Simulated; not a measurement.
# BH− (quartet): inputs that go wrong at distance B1–H2 = 1.910 Å

2 inputs are run for BH− (quartet) as typed; the log has to tell whether the result can be used and what must change.

Program: an electronic-structure code, Gaussian basis. Level of theory: the settings change from run to run. These are calculated values, not measurements.

17 further runs of the same task are left out: 11 that didn't finish, 6 set aside as unsound or not needed.

**1. What is computed**

The geometry derives from a PBE0/def2-TZVPD stationary point (not a proven minimum). One bond is set to the value named and the two fragments are kept rigid.

2 atoms, charge -1, spin multiplicity 4.

Atoms are counted from 1 here; the program's logs count them from 0.

No contacts short enough for the rule that draws bonds.

**2. Try 1**

in.yaml

```yaml
crystal:
  periodic: [false, false, false]
  atoms:
    - {symbol: B, position_ang: [0.000000, 0.000000, 0.000000]}
    - {symbol: H, position_ang: [0.000000, 0.000000, 1.910000]}
basis:
  gaussian: {orbitals: 6-31G}
total_charge: -1
magnetization: {spin_polarized: false, initial_magnetization: 3}
correlation: {method: qcisd_t, electrons: outside_noble_gas}
accuracy: high
```

Run with:

```bash
dft run in.yaml --threads 1 --pin off --events-out ev --progress --plain --max-ram 2393MiB
```

The log of the run:

```text
Error: YAML parse error: error: line 10 column 23: unknown variant `qcisd_t`, expected one of mp2, rpa, ccsd, ccsd_t, bccd, bccd_t, ccsdt, ccsdt_q, ccsdt_q_b, ccsdtq, fci, sc_nevpt2, fic_nevpt4_sd, fic_mrcisd_q, fic_mrcisd_q_relaxed
  --> <input>:10:23
   |
 8 | total_charge: -1
 9 | magnetization: {spin_polarized: false, initial_magnetization: 3}
10 | correlation: {method: qcisd_t, electrons: outside_noble_gas}
   |                       ^ unknown variant `qcisd_t`, expected one of mp2, rpa, ccsd, ccsd_t, bccd, bccd_t, ccsdt, ccsdt_q, ccsdt_q_b, ccsdtq, fci, sc_nevpt2, fic_nevpt4_sd, fic_mrcisd_q, fic_mrcisd_q_relaxed
11 | accuracy: high
   |
```

Wall time 0.06 s (1 thread of AMD EPYC, shared host).

Diagnosis: The run was refused. The method's name isn't one that the program knows. Cure: name one from the list in the message.

**3. Try 2**

in.yaml

```yaml
crystal:
  periodic: [false, false, false]
  atoms:
    - {symbol: B, position_ang: [0.000000, 0.000000, 0.000000]}
    - {symbol: H, position_ang: [0.000000, 0.000000, 1.910000]}
basis:
  gaussian: {orbitals: "6-31++G**", fitting: {mean_field: def2-universal-jkfit}}
total_charge: -1
magnetization: {spin_polarized: false, initial_magnetization: 3}
correlation: {active_space: {ras: {orbitals: [1, 3, 20], electrons: 2, max_holes: 2, max_particles: 2}, fixed_orbitals: true}}
```

Launched as before.

The log of the run:

```text
Functional definition: HF
  name "HF"
  cite "Fock, Z. Phys. 61, 126 (1930) doi:10.1007/BF01340294"
  parent pbe
  exchange = exact_x
  correlation = 0
93 factors; integrals over basis functions are off by at most 4.4e-1 eV
mean field evaluation 1: about -676.6401 eV, gradient 1.3e1 eV
mean field evaluation 2: about -679.8359 eV, gradient 1.2e1 eV
mean field evaluation 4: about -680.8034 eV, gradient 2.7e0 eV
mean field evaluation 8: about -680.9011 eV, gradient 4.0e-1 eV
mean field evaluation 16: about -678.1914 eV, gradient 6.7e-1 eV
mean field evaluation 32: about -680.8709 eV, gradient 6.4e-1 eV
mean field -681.11701230 eV, -25.0305885243 hartree, gradient 7.3e-7 eV, S^2 3.750000; 3 other end points of the search recorded, 0 dependent functions left out
reference -681.11701230 eV, -25.0305885243 hartree; 5, 2 occupied and 20, 23 virtual orbitals, 93 factors
Error: 2 electrons in 24 orbitals form no window around the highest filled level of the reference
```

Wall time 0.34 s (1 thread of AMD EPYC, shared host).

Diagnosis: The run stopped with an error. The electron count of the restricted space is wrong. Cure: count the correlated electrons again.

**4. Summary**

```
try            level                ended                                                cause    time
  1  'qcisd_t'/6-31G              refused   the method's name isn't one that the program knows  0.06 s
  2   CISD/6-31++G**  stopped by an error  the electron count of the restricted space is wrong  0.34 s
```

1 refused, 1 stopped by an error.
